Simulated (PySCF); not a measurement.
# CHF3S (trifluoromethanethiol): B2PLYP/3-21G

What is the vertical ionisation energy of CHF3S (trifluoromethanethiol) at B2PLYP/3-21G? The job is set up through a Python script.

The results are computed with PySCF 2.14.0.

## (1) The structure to begin with

The species is CHF3S (6 atoms), meant as a singlet with charge 0. SMILES: `FC(F)(F)S`. The coordinates come from a PBE0-D4/def2-TZVP relaxation.

Bond lengths: F1–C2 1.331 Å, C2–F3 1.333 Å, C2–F4 1.333 Å, C2–S5 1.805 Å, S5–H6 1.343 Å. Angles: F1–C2–F3 108.2°, F1–C2–F4 108.2°, F1–C2–S5 108.0°, F3–C2–F4 106.9°, F3–C2–S5 112.7°, F4–C2–S5 112.7°, C2–S5–H6 93.2°.

## (2) A single-point energy at B2PLYP/3-21G

input.py

```python
# FC(F)(F)S
from pyscf import gto, dft, mp

mol = gto.Mole()
mol.atom = '''
F        0.555700      -0.904600       1.298300
C        0.126100      -0.394900       0.146500
F       -0.982300      -1.045000      -0.208500
F        1.041700      -0.649700      -0.788400
S       -0.150000       1.372100       0.387100
H       -0.549200       1.558100      -0.881200
'''
mol.basis = '3-21g'
mol.verbose = 4
mol.max_memory = 1860
mol.build()

calc0 = dft.RKS(mol)
calc0.xc = '0.53*HF + 0.47*B88, 0.73*LYP'
calc0.conv_tol = 1e-10
calc0.grids.level = 4
calc0.kernel()
if not calc0.converged:
    calc0 = calc0.newton().run(calc0.mo_coeff, calc0.mo_occ)

pt = mp.MP2(calc0, frozen=9).run()
energy = calc0.e_tot + 0.27 * pt.e_corr
print('PT2 part  %.8f' % (0.27 * pt.e_corr))
print(f'total energy: {energy:.8f} hartree')
```

Command:

```bash
$ OMP_NUM_THREADS=1 python input.py
```

Standard output:

```text
PySCF version 2.14.0

[INPUT] num. atoms = 6
[INPUT] num. electrons = 50
[INPUT] charge = 0
[INPUT] spin (= nelec alpha-beta = 2S) = 0
[INPUT] symmetry False subgroup None
[INPUT] Mole.unit = angstrom
[INPUT] Symbol           X                Y                Z      unit          X                Y                Z       unit  Magmom
[INPUT]  1 F      0.555700000000  -0.904600000000   1.298300000000 AA    1.050120807421  -1.709446252282   2.453431427523 Bohr   0.0
[INPUT]  2 C      0.126100000000  -0.394900000000   0.146500000000 AA    0.238294464308  -0.746252846591   0.276844877249 Bohr   0.0
[INPUT]  3 F     -0.982300000000  -1.045000000000  -0.208500000000 AA   -1.856277972160  -1.974763800170  -0.394007896972 Bohr   0.0
[INPUT]  4 F      1.041700000000  -0.649700000000  -0.788400000000 AA    1.968527703959  -1.227755063130  -1.489860076607 Bohr   0.0
[INPUT]  5 S     -0.150000000000   1.372100000000   0.387100000000 AA   -0.283458918685   2.592893215516   0.731512982819 Bohr   0.0
[INPUT]  6 H     -0.549200000000   1.558100000000  -0.881200000000 AA   -1.037837587611   2.944382274685  -1.665226660967 Bohr   0.0

nuclear repulsion = 252.710836972443
number of shells = 29
number of NR pGTOs = 90
number of NR cGTOs = 51
basis = 3-21g
ecp = {}

******** <class 'pyscf.dft.rks.RKS'> ********
method = RKS
initial guess = minao
damping factor = 0
level_shift factor = 0
DIIS = <class 'pyscf.scf.diis.CDIIS'>
diis_start_cycle = 1
diis_space = 8
diis_damp = 0
SCF conv_tol = 1e-10
SCF conv_tol_grad = None
SCF max_cycles = 50
direct_scf = True
direct_scf_tol = 1e-13
XC library pyscf.dft.libxc version 7.0.0
    S. Lehtola, C. Steigemann, M. J.T. Oliveira, and M. A.L. Marques.,  SoftwareX 7, 1–5 (2018)
XC functionals = 0.53*HF + 0.47*B88, 0.73*LYP
    A. D. Becke.,  Phys. Rev. A 38, 3098 (1988)
    C. Lee, W. Yang, and R. G. Parr.,  Phys. Rev. B 37, 785 (1988)
    B. Miehlich, A. Savin, H. Stoll, and H. Preuss.,  Chem. Phys. Lett. 157, 200 (1989)
radial grids:
    Treutler-Ahlrichs [JCP 102, 346 (1995); DOI:10.1063/1.469408] (M4) radial grids

becke partition: Becke, JCP 88, 2547 (1988); DOI:10.1063/1.454033
pruning grids: <function nwchem_prune>
grids dens level: 4
symmetrized grids: False
atomic radii adjust function: <function treutler_atomic_radii_adjust>
small_rho_cutoff = 0
Set gradient conv threshold to 1e-05
Initial guess from minao.
tot grids = 159520
init E= -732.305075126151
  HOMO = -0.313703313193557  LUMO = 0.0381187698328853  gap/eV = 9.57357
cycle= 1 E= -731.740135655285  delta_E= 0.565  |g|= 0.918  |ddm|= 2.44
  HOMO = -0.352600638241856  LUMO = -0.00767719062733185  gap/eV = 9.38585
cycle= 2 E= -731.754301495845  delta_E= -0.0142  |g|= 1.01  |ddm|= 1.46
  HOMO = -0.350470778554347  LUMO = 0.0514183759751372  gap/eV = 10.93596
cycle= 3 E= -731.931850440776  delta_E= -0.178  |g|= 0.0272  |ddm|= 0.646
  HOMO = -0.35063953008168  LUMO = 0.0584098576879102  gap/eV = 11.13080
cycle= 4 E= -731.932065654886  delta_E= -0.000215  |g|= 0.0119  |ddm|= 0.0484
  HOMO = -0.348460795349522  LUMO = 0.0595124270823479  gap/eV = 11.10152
cycle= 5 E= -731.932099864456  delta_E= -3.42e-05  |g|= 0.00297  |ddm|= 0.0181
  HOMO = -0.34913824055253  LUMO = 0.0590689613017128  gap/eV = 11.10788
cycle= 6 E= -731.932102311421  delta_E= -2.45e-06  |g|= 0.000533  |ddm|= 0.00412
  HOMO = -0.349125236526858  LUMO = 0.0590960043582625  gap/eV = 11.10827
cycle= 7 E= -731.9321023651  delta_E= -5.37e-08  |g|= 0.000293  |ddm|= 0.000707
  HOMO = -0.349099010592809  LUMO = 0.0591121260433471  gap/eV = 11.10799
cycle= 8 E= -731.932102379038  delta_E= -1.39e-08  |g|= 1.73e-05  |ddm|= 0.000234
  HOMO = -0.34910181065306  LUMO = 0.0591111975488099  gap/eV = 11.10804
cycle= 9 E= -731.932102379184  delta_E= -1.46e-10  |g|= 4.66e-06  |ddm|= 4.88e-05
  HOMO = -0.349100193559003  LUMO = 0.0591121952863363  gap/eV = 11.10802
cycle= 10 E= -731.93210237919  delta_E= -6.82e-12  |g|= 1.08e-06  |ddm|= 8.59e-06
  HOMO = -0.349100349848993  LUMO = 0.0591120868964046  gap/eV = 11.10803
Extra cycle  E= -731.932102379191  delta_E= -2.27e-13  |g|= 4.95e-07  |ddm|= 2.02e-06
converged SCF energy = -731.932102379191

******** <class 'pyscf.mp.mp2.RMP2'> ********
nocc = 16, nmo = 42
frozen orbitals 9
E(RMP2) = -732.54334177075  E_corr = -0.611239391559297
E(SCS-RMP2) = -732.528047709671  E_corr = -0.595945330479804
E_corr(same-spin) = -0.158702237759252
E_corr(oppo-spin) = -0.452537153800044
PT2 part  -0.16503464
total energy: -732.09713701 hartree
```

Wall time 6.3 s (1 thread of Arm Neoverse V1, shared host); peak memory 0.29 GiB.

## (3) The doublet cation at the same level

job.py

```python
from pyscf import gto, dft, mp

mol = gto.Mole()
mol.atom = '''
F        0.555700      -0.904600       1.298300
C        0.126100      -0.394900       0.146500
F       -0.982300      -1.045000      -0.208500
F        1.041700      -0.649700      -0.788400
S       -0.150000       1.372100       0.387100
H       -0.549200       1.558100      -0.881200
'''
mol.max_memory = 1860
mol.basis = '3-21g'
mol.verbose = 3
mol.charge = 1
mol.spin = 1
mol.build()

mf = dft.UKS(mol)
mf.xc = '0.53*HF + 0.47*B88, 0.73*LYP'
mf.grids.level = 4
mf.conv_tol = 1e-10
mf.kernel()
if not mf.converged:
    mf = mf.newton().run(mf.mo_coeff, mf.mo_occ)

pt = mp.MP2(mf, frozen=9).run()
energy = mf.e_tot + 0.27 * pt.e_corr
print('PT2 part  %.8f' % (0.27 * pt.e_corr))
print(f'total energy: {energy:.8f} hartree')
```

Command:

```bash
$ OMP_NUM_THREADS=1 python job.py
```

Standard output:

```text
WARN: HOMO -0.313703313193558 >= LUMO -0.313703313193557

converged SCF energy = -731.532393373209  <S^2> = 0.75328423  2S+1 = 2.0032815
E(UMP2) = -732.148940188736  E_corr = -0.61654681552637
E(SCS-UMP2) = -732.132518701316  E_corr = -0.600125328106912
PT2 part  -0.16646764
total energy: -731.69886101 hartree
```

It took 12 s on 1 thread of Arm Neoverse V1, shared host; peak memory 0.3 GiB.

## (4) Summary of results

Level: B2PLYP/3-21G, 9 core orbitals frozen.

```
                                                                quantity          value
                                             singlet CHF3S: total energy  -732.09714 Eh
                                 singlet CHF3S: dipole moment (SCF part)         1.64 D
                        singlet CHF3S: HOMO energy (SCF part's orbitals)       -9.50 eV
                        singlet CHF3S: LUMO energy (SCF part's orbitals)        1.61 eV
                      singlet CHF3S: HOMO–LUMO gap (SCF part's orbitals)       11.11 eV
                                            doublet cation: total energy  -731.69886 Eh
doublet cation: HOMO energy (SCF part's orbitals) (highest over α and β)      -19.10 eV
 doublet cation: LUMO energy (SCF part's orbitals) (lowest over α and β)      -12.23 eV
                                                    doublet cation: ⟨S²⟩          0.753
                      vertical ionisation energy (to the doublet cation)      10.838 eV
```

What this shows: Removing an electron at fixed nuclei costs 10.84 eV (250 kcal/mol). The negative HOMO energy of the first species, 9.50 eV, lies 1.34 eV below that difference.
